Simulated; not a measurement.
Mg2Si (fluorite or antifluorite type): measured values beside static-lattice DFT from the program (plane waves, PAW), each functional on its own relaxed cell.

Basis and source of the measured values:
- gap: indirect, Γ–X; temperature not stated; as given in Byungki Ryu, Sungjin Park, Eun-Ae Choi et al., Journal of the Korean Physical Society (2019), arXiv:1905.06140
- ΔH_f: room temperature; 298 K; as given in Amanda Wang, Ryan Kingsbury, Matthew McDermott et al., Scientific Reports (2021), doi:10.1038/s41598-021-94550-5

| quantity | measured | PBE |
|---|---|---|
| gap (eV) | 0.77 | 0.22 |
| ΔH_f (eV/atom) | -0.27 | -0.16 |

Where the basis is not the static lattice, differences also hold thermal and zero-point effects, which the calculations leave out.

The cell was relaxed under the symmetry of its start.

Potentials: the earlier of the program's two PAW sets.

The program is a plane-wave DFT code.

Formation energies count from the lowest solids of the elements computed at the same level, not from gases.
